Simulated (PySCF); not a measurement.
3C-SiC: MP2 at its full settings (GTH-HF pseudopotentials, correlation-consistent Gaussian bases up to QZ, correlation energy extrapolated in basis and k mesh) and at cheaper ones, in a cell of 2 atoms.

```csv
level and setting,lattice constant a (Å),bulk modulus (GPa)
MP2 (PySCF),4.333,230
MP2/6-31G* (Γ point alone) (PySCF),4.528,145
MP2/6-31G* (2×2×2 k mesh) (PySCF),4.391,222
MP2/GTH-DZVP (2×2×2 k mesh) (PySCF),4.384,216
MP2/GTH-SZV (2×2×2 k mesh) (PySCF),4.584,158
MP2/STO-3G (2×2×2 k mesh) (PySCF),4.448,246
```

Largest shifts from the full settings: lattice constant a +5.79 % (MP2/GTH-SZV (2×2×2 k mesh)), against a difference of -0.30 % of the full result from the reference 4.346 Å (measured, static lattice: zero-point anharmonic expansion removed, sources range from 4.341 to 4.348; as tabulated in Mejia-Rodriguez and Trickey (2018), arXiv:1807.09216); bulk modulus -37 % (MP2/6-31G* (Γ point alone)), against a difference of +0.4 % of the full result from the reference 229 GPa (measured, 0 K value with the zero-point phonon effect removed; as tabulated in Mejia-Rodriguez and Trickey (2018), arXiv:1807.09216).

The cheaper rows also treat the cores differently: GTH-PADE pseudopotentials with the GTH bases, all electrons with 6-31G* and STO-3G. So their shifts don't come from basis and k mesh alone.

Run with cheap settings on purpose, which may leave them unconverged: MP2/6-31G* (2×2×2 k mesh), MP2/6-31G* (Γ point alone), MP2/GTH-DZVP (2×2×2 k mesh), MP2/GTH-SZV (2×2×2 k mesh), MP2/STO-3G (2×2×2 k mesh).
